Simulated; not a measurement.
# AlHO+ (doublet): one geometry, many settings

What do other methods and options give for AlHO+ (doublet) at this geometry, and how long do they take?

The runs use an electronic-structure code, Gaussian basis; the settings change from run to run.

31 further runs of the same task are left out: 12 for a known fault of the program, 4 that didn't finish, 15 set aside as unsound or not needed.

## (1) What is computed

The geometry is a PBE0/def2-TZVP stationary point (not a proven minimum) of the parent state, kept for this charge and spin.

3 atoms, charge 1, spin multiplicity 2.

Atoms are counted from 1 here; the program's logs count them from 0.

Bond lengths: Al1–O2 1.594 Å, Al1–H3 1.568 Å. Angles: O2–Al1–H3 180.0°.

## (2) BCCD on ROHF/def2-mTZVP

Input file in.yaml:

```yaml
crystal:
  periodic: [false, false, false]
  atoms:
    - {symbol: Al, position_ang: [0.000000, 0.000000, 0.008471]}
    - {symbol: O, position_ang: [0.000000, 0.000000, -1.585277]}
    - {symbol: H, position_ang: [0.000000, 0.000000, 1.576806]}
basis:
  gaussian: {orbitals: def2-mTZVP}
total_charge: 1
magnetization: {spin_polarized: false, initial_magnetization: 1}
correlation: {method: bccd, electrons: valence}
output: {forces: true}
```

Run with:

```bash
> dft run in.yaml --threads 1 --pin off --events-out ev --progress --plain --max-ram 2393MiB
```

Output:

```text
Functional definition: HF
  name "HF"
  cite "Fock, Z. Phys. 61, 126 (1930) doi:10.1007/BF01340294"
  parent pbe
  exchange = exact_x
  correlation = 0
439 factors; integrals over basis functions are off by at most 7.5e-4 eV
mean field evaluation 1: about -8603.1148 eV, gradient 9.3e1 eV
mean field evaluation 2: about -8603.1427 eV, gradient 9.3e1 eV
mean field evaluation 4: about -8626.9721 eV, gradient 1.4e1 eV
mean field evaluation 8: about -8627.7644 eV, gradient 1.8e0 eV
mean field evaluation 16: about -8603.1148 eV, gradient 9.3e1 eV
mean field evaluation 32: about -8626.6433 eV, gradient 4.3e-1 eV
mean field evaluation 64: about -8626.7398 eV, gradient 9.2e-1 eV
mean field evaluation 96: about -8616.8585 eV, gradient 1.6e1 eV
mean field evaluation 128: about -8615.0097 eV, gradient 6.8e0 eV
mean field evaluation 160: about -8627.7811 eV, gradient 5.1e-3 eV
mean field evaluation 192: about -8610.8807 eV, gradient 1.8e1 eV
mean field evaluation 224: about -8627.7811 eV, gradient 5.9e-3 eV
mean field evaluation 256: about -8618.5696 eV, gradient 4.1e0 eV
mean field evaluation 288: about -8617.5715 eV, gradient 5.3e0 eV
mean field evaluation 320: about -8616.2533 eV, gradient 1.1e-1 eV
mean field evaluation 352: about -8615.8380 eV, gradient 8.0e-3 eV
mean field evaluation 384: about -8611.9681 eV, gradient 4.1e-2 eV
mean field evaluation 416: about -8611.9105 eV, gradient 9.4e-4 eV
mean field evaluation 448: about -8609.9696 eV, gradient 4.4e-3 eV
mean field evaluation 480: about -8609.4609 eV, gradient 2.6e-2 eV
mean field evaluation 512: about -8609.0105 eV, gradient 6.9e-2 eV
mean field evaluation 544: about -8627.7798 eV, gradient 4.0e-1 eV
mean field -8627.78112424 eV, -317.0651081957 hartree, gradient 7.0e-6 eV, S^2 0.750000; 7 other end points of the search recorded, 0 dependent functions left out
mean field evaluation 576: about -8626.8603 eV, gradient 1.1e0 eV
mean field evaluation 608: about -8622.7637 eV, gradient 3.6e1 eV
mean field evaluation 640: about -8623.2347 eV, gradient 9.1e0 eV
determinant -8627.78112424 eV, -317.0651081957 hartree, with singles and doubles -8633.47306557 eV, -317.2742831814 hartree
determinant -8626.64365214 eV, -317.0233068670 hartree, with singles and doubles -8632.51272642 eV, -317.2389913686 hartree
6 core orbitals not correlated: weight in the atoms' cores, before any rotation towards them, 1.000 or more for the frozen orbitals, at most 0.000 for the correlated occupied ones
reference -8627.78112424 eV, -317.0651081957 hartree; 5, 4 occupied and 38, 39 virtual orbitals, 439 factors
second order -5.12062922 eV of doubles, -0.06854405 eV of singles
cycle   1  -5.66117542 eV  change   -1.7e-1 eV  update   2.2e-2
cycle   2  -5.67759092 eV  change   -1.6e-2 eV  update   6.1e-3
cycle   3  -5.67925654 eV  change   -1.7e-3 eV  update   2.9e-3
cycle   4  -5.68101524 eV  change   -1.8e-3 eV  update   9.9e-4
cycle   5  -5.68113458 eV  change   -1.2e-4 eV  update   4.1e-4
cycle   6  -5.68128783 eV  change   -1.5e-4 eV  update   1.8e-4
cycle   7  -5.68126931 eV  change    1.9e-5 eV  update   7.4e-5
cycle   8  -5.68129104 eV  change   -2.2e-5 eV  update   3.0e-5
cycle   9  -5.68128638 eV  change    4.7e-6 eV  update   1.3e-5
cycle  10  -5.68128591 eV  change    4.6e-7 eV  update   6.1e-6
cycle  11  -5.68128783 eV  change   -1.9e-6 eV  update   3.2e-6
cycle  12  -5.68128772 eV  change    1.1e-7 eV  update   1.4e-6
cycle  13  -5.68128824 eV  change   -5.2e-7 eV  update   6.2e-7
cycle  14  -5.68128815 eV  change    9.1e-8 eV  update   2.9e-7
the calculation of the forces begins
Total energy: -8633.46241239 eV, -317.2738916842 hartree
Atom 0 at     0.000000     0.000000     0.008471 Å, force     0.000000     0.000000     4.805646 eV/Å
Atom 1 at     0.000000     0.000000    -1.585277 Å, force     0.000000    -0.000000    -4.662864 eV/Å
Atom 2 at     0.000000     0.000000     1.576806 Å, force    -0.000000    -0.000000    -0.142782 eV/Å
Dipole moment:     0.000000    -0.000000     0.773118 e Å
```

It took 4.8 s on 1 thread of Arm Neoverse V2, shared host.

From the report: correlation -5.6813 eV; largest double amplitude 0.07.

## (3) BCCD(T) on ROHF/cc-pVDZ

Edit in.yaml of step 2 so:

```diff
@@ -7,6 +7,6 @@
 basis:
-  gaussian: {orbitals: def2-mTZVP}
+  gaussian: {orbitals: cc-pVDZ, point_charges: [{charge: -1.00, position_ang: [3.914, 0.085, 0.434]}]}
 total_charge: 1
 magnetization: {spin_polarized: false, initial_magnetization: 1}
-correlation: {method: bccd, electrons: valence}
-output: {forces: true}
+correlation: {method: bccd_t, electrons: outside_noble_gas}
+accuracy: high
```

Launched as before.

Output:

```text
Functional definition: HF
  name "HF"
  cite "Fock, Z. Phys. 61, 126 (1930) doi:10.1007/BF01340294"
  parent pbe
  exchange = exact_x
  correlation = 0
702 factors; integrals over basis functions are off by at most 3.5e-9 eV
mean field evaluation 1: about -8606.4648 eV, gradient 8.6e1 eV
mean field evaluation 2: about -8606.4706 eV, gradient 8.6e1 eV
mean field evaluation 4: about -8629.5041 eV, gradient 1.7e1 eV
mean field evaluation 8: about -8630.6032 eV, gradient 2.2e-1 eV
mean field evaluation 16: about -8630.6025 eV, gradient 1.6e-8 eV
mean field evaluation 32: about -8630.6025 eV, gradient 9.4e-3 eV
mean field evaluation 64: about -8630.6024 eV, gradient 3.8e-2 eV
mean field evaluation 96: about -8623.1861 eV, gradient 9.6e0 eV
mean field evaluation 128: about -8630.3074 eV, gradient 6.3e0 eV
mean field evaluation 160: about -8630.6031 eV, gradient 2.7e-1 eV
mean field evaluation 192: about -8623.9931 eV, gradient 4.2e1 eV
mean field evaluation 224: about -8621.2896 eV, gradient 4.3e-3 eV
mean field evaluation 256: about -8620.1660 eV, gradient 5.1e0 eV
mean field evaluation 288: about -8620.0707 eV, gradient 2.7e0 eV
mean field evaluation 320: about -8618.6821 eV, gradient 2.0e-1 eV
mean field evaluation 352: about -8614.4126 eV, gradient 2.0e-2 eV
mean field evaluation 384: about -8619.0061 eV, gradient 1.8e1 eV
mean field evaluation 416: about -8613.8786 eV, gradient 2.1e0 eV
mean field evaluation 448: about -8611.9916 eV, gradient 1.1e0 eV
mean field evaluation 480: about -8612.4129 eV, gradient 2.9e-2 eV
mean field evaluation 512: about -8612.1893 eV, gradient 8.9e-2 eV
mean field evaluation 544: about -8630.6025 eV, gradient 6.0e-4 eV
mean field -8630.60247557 eV, -317.1687909449 hartree, gradient 1.7e-8 eV, S^2 0.750000; 11 other end points of the search recorded, 0 dependent functions left out
mean field evaluation 576: about -8629.1859 eV, gradient 3.2e0 eV
mean field evaluation 608: about -8630.6279 eV, gradient 1.4e-2 eV
mean field evaluation 640: about -8624.3372 eV, gradient 8.9e0 eV
determinant -8630.60247557 eV, -317.1687909449 hartree, with singles and doubles -8636.20735785 eV, -317.3747665695 hartree
determinant -8630.53611866 eV, -317.1663523733 hartree, with singles and doubles -8636.13606700 eV, -317.3721466790 hartree
determinant -8629.44613124 eV, -317.1262960743 hartree, with singles and doubles -8635.17199480 eV, -317.3367176791 hartree
determinant -8630.60247557 eV, -317.1687909449 hartree, with singles and doubles -8636.20344960 eV, -317.3746229438 hartree
determinant -8630.53611866 eV, -317.1663523733 hartree, with singles and doubles -8636.13199254 eV, -317.3719969452 hartree
6 core orbitals not correlated: weight in the atoms' cores, before any rotation towards them, 1.000 or more for the frozen orbitals, at most 0.000 for the correlated occupied ones
reference -8630.60247557 eV, -317.1687909449 hartree; 5, 4 occupied and 26, 27 virtual orbitals, 702 factors
second order -4.97086350 eV of doubles, -0.06527444 eV of singles
cycle   1  -5.58832903 eV  change    1.3e-2 eV  update   8.9e-3
cycle   2  -5.58782289 eV  change    5.1e-4 eV  update   2.3e-3
cycle   3  -5.58838109 eV  change   -5.6e-4 eV  update   1.0e-3
cycle   4  -5.58771372 eV  change    6.7e-4 eV  update   3.3e-4
cycle   5  -5.58770985 eV  change    3.9e-6 eV  update   1.7e-4
cycle   6  -5.58772125 eV  change   -1.1e-5 eV  update   6.8e-5
cycle   7  -5.58770154 eV  change    2.0e-5 eV  update   3.2e-5
cycle   8  -5.58769114 eV  change    1.0e-5 eV  update   1.4e-5
cycle   9  -5.58768740 eV  change    3.7e-6 eV  update   1.0e-5
cycle  10  -5.58768455 eV  change    2.8e-6 eV  update   9.1e-6
cycle  11  -5.58768549 eV  change   -9.5e-7 eV  update   7.7e-6
cycle  12  -5.58768669 eV  change   -1.2e-6 eV  update   5.6e-6
cycle  13  -5.58768713 eV  change   -4.4e-7 eV  update   3.1e-6
cycle  14  -5.58768780 eV  change   -6.7e-7 eV  update   1.3e-6
cycle  15  -5.58768747 eV  change    3.3e-7 eV  update   5.6e-7
cycle  16  -5.58768772 eV  change   -2.5e-7 eV  update   3.0e-7
cycle  17  -5.58768767 eV  change    5.6e-8 eV  update   1.7e-7
cycle  18  -5.58768771 eV  change   -4.0e-8 eV  update   7.7e-8
cycle  19  -5.58768768 eV  change    2.3e-8 eV  update   3.6e-8
cycle  20  -5.58768770 eV  change   -1.5e-8 eV  update   1.9e-8
cycle  21  -5.58768718 eV  change    5.2e-7 eV  update   7.6e-8
cycle  22  -5.58768715 eV  change    2.2e-8 eV  update   3.0e-8
cycle  23  -5.58768713 eV  change    2.6e-8 eV  update   1.1e-8
cycle  24  -5.58768712 eV  change    5.0e-9 eV  update   4.8e-9
cycle  25  -5.58768712 eV  change    1.1e-9 eV  update   2.6e-9
cycle  26  -5.58768712 eV  change   3.5e-10 eV  update   1.5e-9
cycle  27  -5.58768712 eV  change   2.3e-10 eV  update  9.7e-10
perturbative correction -0.10984382 eV, -0.0040366860 hartree
Total energy: -8636.30000652 eV, -317.3781713451 hartree
```

Run time: 3.6 s. Hardware: 1 thread of Arm Neoverse V2, shared host.

From the report: correlation -5.6975 eV; largest double amplitude 0.06.

## (4) BCCD(T) on ROHF/STO-3G

Input file in.yaml:

```yaml
crystal:
  periodic: [false, false, false]
  atoms:
    - {symbol: Al, position_ang: [0.000000, 0.000000, 0.008471]}
    - {symbol: O, position_ang: [0.000000, 0.000000, -1.585277]}
    - {symbol: H, position_ang: [0.000000, 0.000000, 1.576806]}
basis:
  gaussian: {orbitals: STO-3G, point_charges: [{charge: 0.50, position_ang: [4.399, -0.056, -0.723]}]}
total_charge: 1
magnetization: {spin_polarized: false, initial_magnetization: 1}
correlation: {method: bccd_t, electrons: all}
scf: {lower_state_search: full}
output: {forces: true}
```

Same command.

Output:

```text
Functional definition: HF
  name "HF"
  cite "Fock, Z. Phys. 61, 126 (1930) doi:10.1007/BF01340294"
  parent pbe
  exchange = exact_x
  correlation = 0
177 factors; integrals over basis functions are off by at most 2.7e-5 eV
mean field evaluation 1: about -8498.9148 eV, gradient 4.6e1 eV
mean field evaluation 2: about -8498.9217 eV, gradient 4.6e1 eV
mean field evaluation 4: about -8514.4654 eV, gradient 4.2e1 eV
mean field evaluation 8: about -8521.7623 eV, gradient 3.1e-1 eV
mean field evaluation 16: about -8498.9148 eV, gradient 4.6e1 eV
mean field evaluation 32: about -8520.9218 eV, gradient 6.5e0 eV
mean field evaluation 64: about -8514.0962 eV, gradient 1.0e1 eV
mean field evaluation 96: about -8521.7562 eV, gradient 2.2e-2 eV
mean field evaluation 128: about -8477.8640 eV, gradient 5.0e1 eV
mean field evaluation 160: about -8521.4606 eV, gradient 1.4e0 eV
mean field evaluation 192: about -8521.7388 eV, gradient 6.1e-2 eV
mean field evaluation 224: about -8512.0009 eV, gradient 1.2e0 eV
mean field evaluation 256: about -8510.8248 eV, gradient 5.0e-2 eV
mean field evaluation 288: about -8510.3889 eV, gradient 3.7e-1 eV
mean field evaluation 320: about -8508.8427 eV, gradient 3.1e-1 eV
mean field evaluation 352: about -8503.8881 eV, gradient 8.8e0 eV
mean field evaluation 384: about -8499.4268 eV, gradient 2.3e-2 eV
mean field evaluation 416: about -8497.0511 eV, gradient 7.4e-2 eV
mean field evaluation 448: about -8521.7320 eV, gradient 5.9e-2 eV
mean field -8521.75963036 eV, -313.1688901595 hartree, gradient 1.4e-6 eV, S^2 0.750000; 15 other end points of the search recorded, 0 dependent functions left out
mean field evaluation 480: about -8520.5437 eV, gradient 1.2e1 eV
mean field evaluation 512: about -8521.7903 eV, gradient 1.4e-2 eV
mean field evaluation 544: about -8521.7698 eV, gradient 3.2e-3 eV
determinant -8521.75963036 eV, -313.1688901595 hartree, with singles and doubles -8523.67023944 eV, -313.2391037482 hartree
determinant -8521.73547553 eV, -313.1680024858 hartree, with singles and doubles -8523.64398170 eV, -313.2381387940 hartree
determinant -8519.87593787 eV, -313.0996657374 hartree, with singles and doubles -8521.91922175 eV, -313.1747550349 hartree
determinant -8521.75963036 eV, -313.1688901595 hartree, with singles and doubles -8523.67291759 eV, -313.2392021683 hartree
determinant -8521.73547553 eV, -313.1680024858 hartree, with singles and doubles -8523.64664866 eV, -313.2382368030 hartree
reference -8521.75963036 eV, -313.1688901595 hartree; 11, 10 occupied and 4, 5 virtual orbitals, 177 factors
second order -1.44664528 eV of doubles, -0.01207714 eV of singles
cycle   1  -1.88914624 eV  change    2.4e-2 eV  update   1.5e-2
cycle   2  -1.88153355 eV  change    7.6e-3 eV  update   2.8e-3
cycle   3  -1.88172762 eV  change   -1.9e-4 eV  update   1.3e-3
cycle   4  -1.88066805 eV  change    1.1e-3 eV  update   6.4e-4
cycle   5  -1.88091084 eV  change   -2.4e-4 eV  update   3.3e-4
cycle   6  -1.88074321 eV  change    1.7e-4 eV  update   1.3e-4
cycle   7  -1.88070983 eV  change    3.3e-5 eV  update   5.6e-5
cycle   8  -1.88068627 eV  change    2.4e-5 eV  update   2.9e-5
cycle   9  -1.88067732 eV  change    9.0e-6 eV  update   1.4e-5
cycle  10  -1.88067210 eV  change    5.2e-6 eV  update   5.7e-6
cycle  11  -1.88067063 eV  change    1.5e-6 eV  update   2.6e-6
cycle  12  -1.88066905 eV  change    1.6e-6 eV  update   1.3e-6
cycle  13  -1.88066889 eV  change    1.6e-7 eV  update   6.8e-7
cycle  14  -1.88066920 eV  change   -3.1e-7 eV  update   3.2e-7
cycle  15  -1.88066912 eV  change    8.4e-8 eV  update   1.3e-7
cycle  16  -1.88066921 eV  change   -9.6e-8 eV  update   5.6e-8
cycle  17  -1.88066922 eV  change   -8.3e-9 eV  update   3.1e-8
cycle  18  -1.88066925 eV  change   -2.7e-8 eV  update   2.2e-8
cycle  19  -1.88066924 eV  change    7.7e-9 eV  update   1.6e-8
cycle  20  -1.88066923 eV  change    1.3e-8 eV  update   1.2e-8
cycle  21  -1.88066924 eV  change   -1.8e-8 eV  update   1.1e-8
perturbative correction -0.15187484 eV, -0.0055812975 hartree
the calculation of the forces begins
Total energy: -8523.79217444 eV, -313.2435847770 hartree
Atom 0 at     0.000000     0.000000     0.008471 Å, force    -0.486930     0.006199     6.962589 eV/Å
Atom 1 at     0.000000     0.000000    -1.585277 Å, force     0.069086    -0.000879    -5.639478 eV/Å
Atom 2 at     0.000000     0.000000     1.576806 Å, force     0.052310    -0.000666    -1.255949 eV/Å
Dipole moment:    -0.022464     0.000286     0.542064 e Å
```

Run time: 1.4 s. Hardware: 1 thread of Arm Neoverse V2, shared host.

From the report: correlation -2.0325 eV; largest double amplitude 0.08.

## (5) CCSD(T) on ROHF/def2-mTZVP

Input file in.yaml:

```yaml
crystal:
  periodic: [false, false, false]
  atoms:
    - {symbol: Al, position_ang: [0.000000, 0.000000, 0.008471]}
    - {symbol: O, position_ang: [0.000000, 0.000000, -1.585277]}
    - {symbol: H, position_ang: [0.000000, 0.000000, 1.576806]}
basis:
  gaussian: {orbitals: def2-mTZVP}
total_charge: 1
magnetization: {spin_polarized: false, initial_magnetization: 1}
correlation: {method: ccsd_t, electrons: all}
```

Launched as before.

Output:

```text
Functional definition: HF
  name "HF"
  cite "Fock, Z. Phys. 61, 126 (1930) doi:10.1007/BF01340294"
  parent pbe
  exchange = exact_x
  correlation = 0
439 factors; integrals over basis functions are off by at most 7.5e-4 eV
mean field evaluation 1: about -8603.1148 eV, gradient 9.3e1 eV
mean field evaluation 2: about -8603.1427 eV, gradient 9.3e1 eV
mean field evaluation 4: about -8626.9721 eV, gradient 1.4e1 eV
mean field evaluation 8: about -8627.7644 eV, gradient 1.8e0 eV
mean field evaluation 16: about -8603.1148 eV, gradient 9.3e1 eV
mean field evaluation 32: about -8626.6433 eV, gradient 4.3e-1 eV
mean field evaluation 64: about -8626.7398 eV, gradient 9.2e-1 eV
mean field evaluation 96: about -8616.8585 eV, gradient 1.6e1 eV
mean field evaluation 128: about -8615.0097 eV, gradient 6.8e0 eV
mean field evaluation 160: about -8627.7811 eV, gradient 5.1e-3 eV
mean field evaluation 192: about -8610.8807 eV, gradient 1.8e1 eV
mean field evaluation 224: about -8627.7811 eV, gradient 5.9e-3 eV
mean field evaluation 256: about -8618.5696 eV, gradient 4.1e0 eV
mean field evaluation 288: about -8617.5715 eV, gradient 5.3e0 eV
mean field evaluation 320: about -8616.2533 eV, gradient 1.1e-1 eV
mean field evaluation 352: about -8615.8380 eV, gradient 8.0e-3 eV
mean field evaluation 384: about -8611.9681 eV, gradient 4.1e-2 eV
mean field evaluation 416: about -8611.9105 eV, gradient 9.4e-4 eV
mean field evaluation 448: about -8609.9696 eV, gradient 4.4e-3 eV
mean field evaluation 480: about -8609.4609 eV, gradient 2.6e-2 eV
mean field evaluation 512: about -8609.0105 eV, gradient 6.9e-2 eV
mean field evaluation 544: about -8627.7798 eV, gradient 4.0e-1 eV
mean field -8627.78112424 eV, -317.0651081957 hartree, gradient 7.0e-6 eV, S^2 0.750000; 7 other end points of the search recorded, 0 dependent functions left out
mean field evaluation 576: about -8626.8603 eV, gradient 1.1e0 eV
mean field evaluation 608: about -8622.7637 eV, gradient 3.6e1 eV
mean field evaluation 640: about -8623.2347 eV, gradient 9.1e0 eV
determinant -8627.78112424 eV, -317.0651081957 hartree, with singles and doubles -8635.91508319 eV, -317.3640256738 hartree
determinant -8626.64365214 eV, -317.0233068670 hartree, with singles and doubles -8634.95741477 eV, -317.3288320085 hartree
reference -8627.78112424 eV, -317.0651081957 hartree; 11, 10 occupied and 38, 39 virtual orbitals, 439 factors
second order -7.54400030 eV of doubles, -0.06921896 eV of singles
cycle   1  -8.13878209 eV  change   -5.5e-1 eV  update   2.1e-2
cycle   2  -8.15976589 eV  change   -2.1e-2 eV  update   6.3e-3
cycle   3  -8.16389343 eV  change   -4.1e-3 eV  update   3.2e-3
cycle   4  -8.16656620 eV  change   -2.7e-3 eV  update   1.0e-3
cycle   5  -8.16685641 eV  change   -2.9e-4 eV  update   3.5e-4
cycle   6  -8.16703616 eV  change   -1.8e-4 eV  update   1.4e-4
cycle   7  -8.16708561 eV  change   -4.9e-5 eV  update   6.9e-5
cycle   8  -8.16710587 eV  change   -2.0e-5 eV  update   3.3e-5
cycle   9  -8.16710690 eV  change   -1.0e-6 eV  update   1.4e-5
perturbative correction -0.17430700 eV, -0.0064056640 hartree
Total energy: -8636.12253814 eV, -317.3716495025 hartree
```

It took 4.2 s on 1 thread of Arm Neoverse V2, shared host.

From the report: correlation -8.3414 eV; T1 0.014; largest double amplitude 0.07.

(Part 1 of 2 ends here.)
